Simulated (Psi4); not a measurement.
# SiO (SMILES O=[Si]): B3LYP/6-31G(d) (Cartesian functions)

Aim: the vertical singlet–triplet gap of SiO at B3LYP/6-31G* (Cartesian functions), from 2 runs. 

The results are computed with Psi4 1.11.

5 further runs of the same task are left out: 4 that didn't finish, 1 set aside as unsound or not needed.

**Experimental background.**

The adiabatic ionisation energy of gaseous SiO is estimated as $11.59 \pm 0.01$ eV from 1+1 REMPI of a laser-ablated plume in a Paul trap, allowing for a lowering of the threshold by the trap field of at most about 17 meV [1]. An earlier photoelectron value, quoted in the same work, is $11.61 \pm 0.01$ eV [1]. The two agree within their uncertainties, though the photoelectron value is reported to disagree with an earlier fit to a Rydberg series [1].

The $A\,^1\Pi \leftarrow X\,^1\Sigma^+$ absorption of SiO in solid neon is a vibrational progression that starts at about 235 nm at 6 K [2] and extends to shorter wavelengths. A very weak progression from laser-vaporised $\mathrm{Mg_2SiO_4}$, also in neon, originates at 234 nm at 6.3 K [3]. In the gas, REMPI places the (5,0) band at 213.977 nm and the (6,0) band at 210.47 nm [1]. These are origins and single vibronic bands, not vertical excitation energies.

The Si–O stretching fundamental in solid neon lies at 1228 $\mathrm{cm^{-1}}$ at 6.3 K [3]; a second study, at 6.5 K, finds 1228.5 $\mathrm{cm^{-1}}$ in one experiment and 1228.0 $\mathrm{cm^{-1}}$ in the others [4]. Anharmonicity puts the harmonic wavenumber of the free molecule roughly 12 $\mathrm{cm^{-1}}$ above its fundamental.

Sources

[1] "IP determination and 1+1 REMPI spectrum of SiO at 210-220 nm with implications for SiO$^{+}$ ion trap loading" (2017, arXiv:1710.08905)
[2] "Formation of silicon oxide grains at low temperature" (2013, arXiv:1312.5517)
[3] "Cold condensation of dust in the ISM" (2015, arXiv:1502.00388)
[4] "Separate silicate and carbonaceous solids formed from mixed atomic and molecular species diffusing in neon ice" (2020, arXiv:2002.10728)

This is context; the session makes no direct comparison.

## (1) The structure to begin with

The species is SiO (2 atoms), meant as a singlet with charge 0. SMILES: `O=[Si]`. Geometry: relaxed at PBE0-D4/def2-TZVP.

Bond lengths: O1–Si2 1.509 Å.

## (2) Energy and forces at B3LYP/6-31G(d) (Cartesian functions)

osi_ase.py

```python
import numpy as np
from ase.calculators.psi4 import Psi4
from ase import Atoms

atoms = Atoms(['O', 'Si'], positions=[
    [-0.640700, 0.231500, -0.324000],
    [0.640700, -0.231500, 0.324000],
])
calc = Psi4(atoms=atoms, method='b3lyp', basis='6-31G*', memory='1600MB', num_threads=1, charge=0, multiplicity=1, label='osi', reference='rks')
calc.psi4.set_options({'puream': False, 'e_convergence': 1e-09, 'd_convergence': 1e-08, 'scf_type': 'pk', 'dft_radial_points': 99, 'dft_spherical_points': 590})
atoms.calc = calc

forces = atoms.get_forces()
print(f'energy: {atoms.get_potential_energy():.6f} eV')
print('forces / eV A^-1')
print(np.round(forces, 5))
```

Launch:

```bash
$ python osi_ase.py
```

osi.dat, shortened:

```text
[...]
  Running in c1 symmetry.
[...]
  Nuclear repulsion =   39.283332351226669
[...]
  Multiplicity = 1
[...]
  Nalpha       = 11
  Nbeta        = 11
[...]
    Number of basis functions: 34
[...]
   @RKS iter   1:  -364.42603379058642   -2.65967e-01   2.42609e-02 DIIS/ADIIS
[...]
   @RKS iter  11:  -364.71976375889312   -4.54747e-13   1.36736e-09 DIIS
[...]
    Orbital Energies [Eh]
    ---------------------
    Doubly Occupied:
       1A    -66.161207     2A    -19.140916     3A     -5.313510
       4A     -3.672866     5A     -3.672866     6A     -3.667249
       7A     -0.943036     8A     -0.436458     9A     -0.331940
      10A     -0.331940    11A     -0.309036
[...]
  @RKS Final Energy:  -364.71976375889312
   => Energetics <=
    Nuclear Repulsion Energy =             39.2833323512266688
    One-Electron Energy =                -583.0674733173902951
    Two-Electron Energy =                 202.8318243865792851
    DFT Exchange-Correlation Energy =     -23.7674471793087960
    Empirical Dispersion Energy =           0.0000000000000000
    VV10 Nonlocal Energy =                  0.0000000000000000
    Total Energy =                       -364.7197637588931229
[...]
 Multipole Moments:
 ------------------------------------------------------------------------------------
     Multipole            Electronic (a.u.)      Nuclear  (a.u.)        Total (a.u.)
 ------------------------------------------------------------------------------------
 L = 1.  Multiply by 2.5417464519 to convert [e a0] to [Debye]
 Dipole X            :          0.8624916            0.0062444            0.8687360
 Dipole Y            :         -0.3116385           -0.0022563           -0.3138948
 Dipole Z            :          0.4361593            0.0031578            0.4393171
 Magnitude           :                                                    1.0228547
[...]
  -Total Gradient:
     Atom            X                  Y                   Z
    ------   -----------------  -----------------  -----------------
       1        0.015153763055    -0.005475411499     0.007663210910
       2       -0.015152887668     0.005475095200    -0.007662768228
[...]
```

On the terminal:

```text
energy: -9924.530282 eV
forces / eV A^-1
[[-0.77924  0.28156 -0.39406]
 [ 0.77919 -0.28154  0.39404]]
```

Wall time 4.8 s (1 thread of Intel Xeon Platinum 8223CL at 3.00GHz (Skylake/Cascade Lake), shared host); peak memory 0.32 GiB.

## (3) The triplet at the same level

calc.inp

```
memory 1.6 GB

molecule geom {
  0 3
  O     -0.640700     0.231500    -0.324000
  Si     0.640700    -0.231500     0.324000
  units angstrom
  symmetry c1
}

set {
  basis                6-31G*
  reference            uks
  puream               false
  e_convergence        1e-09
  d_convergence        1e-08
  scf_type             pk
  dft_radial_points    99
  dft_spherical_points 590
  maxiter              100
}

e, wfn = gradient('b3lyp', return_wfn=True)
oeprop(wfn, 'DIPOLE', 'MAYER_INDICES', 'LOWDIN_CHARGES', title='B3LYP')
```

Launch:

```bash
$ psi4 calc.inp calc.out -n 1
```

calc.out, shortened:

```text
[...]
  Running in c1 symmetry.
[...]
  Nuclear repulsion =   39.283332351226669
[...]
  Multiplicity = 3
[...]
  Nalpha       = 12
  Nbeta        = 10
[...]
    Number of basis functions: 34
[...]
   @UKS iter   1:  -364.25217185362953   -9.21054e-02   2.41855e-02 ADIIS/DIIS
[...]
   @UKS iter  13:  -364.56231163973973   -1.98952e-12   8.08043e-09 DIIS
[...]
   @S^2 Observed:                2.005305654E+00
[...]
  @UKS Final Energy:  -364.56231163973973
   => Energetics <=
    Nuclear Repulsion Energy =             39.2833323512266688
    One-Electron Energy =                -582.4189296254689907
    Two-Electron Energy =                 202.3348011634346619
    DFT Exchange-Correlation Energy =     -23.7615155289321081
    Empirical Dispersion Energy =           0.0000000000000000
    VV10 Nonlocal Energy =                  0.0000000000000000
    Total Energy =                       -364.5623116397397325
[...]
  -Total Gradient:
     Atom            X                  Y                   Z
    ------   -----------------  -----------------  -----------------
       1       -0.000000000000    -0.000000000000     0.077188300248
       2       -0.000000000000     0.000000000000    -0.077187229484
[...]
 Multipole Moments:
 ------------------------------------------------------------------------------------
     Multipole            Electronic (a.u.)      Nuclear  (a.u.)        Total (a.u.)
 ------------------------------------------------------------------------------------
 L = 1.  Multiply by 2.5417464519 to convert [e a0] to [Debye]
 Dipole X            :          0.0000000            0.0000000            0.0000000
 Dipole Y            :          0.0000000            0.0000000            0.0000000
 Dipole Z            :          0.9882342            0.0073522            0.9955865
 Magnitude           :                                                    0.9955865
[...]
```

It took 7.2 s on 1 thread of Intel Xeon Platinum 8223CL at 3.00GHz (Skylake/Cascade Lake), shared host; peak memory 0.31 GiB.

## (4) Results

At B3LYP/6-31G* (Cartesian functions):

```
                                        quantity          value
                           singlet: total energy  -364.71976 Eh
                          singlet: dipole moment         2.60 D
                            singlet: HOMO energy       -8.41 eV
                            singlet: LUMO energy       -1.85 eV
                          singlet: HOMO–LUMO gap        6.56 eV
               singlet: largest force on an atom     0.917 eV/Å
                           triplet: total energy  -364.56231 Eh
                          triplet: dipole moment         2.53 D
     triplet: HOMO energy (highest over α and β)       -4.22 eV
                                   triplet: ⟨S²⟩          2.005
               triplet: largest force on an atom     3.969 eV/Å
vertical energy of the triplet above the singlet       4.284 eV
```

**Reading.** At this shape the triplet lies 4.28 eV (99 kcal/mol) above the singlet. The largest force (singlet) is 0.92 eV/Å: the shape isn't a stationary point for this species at this level.
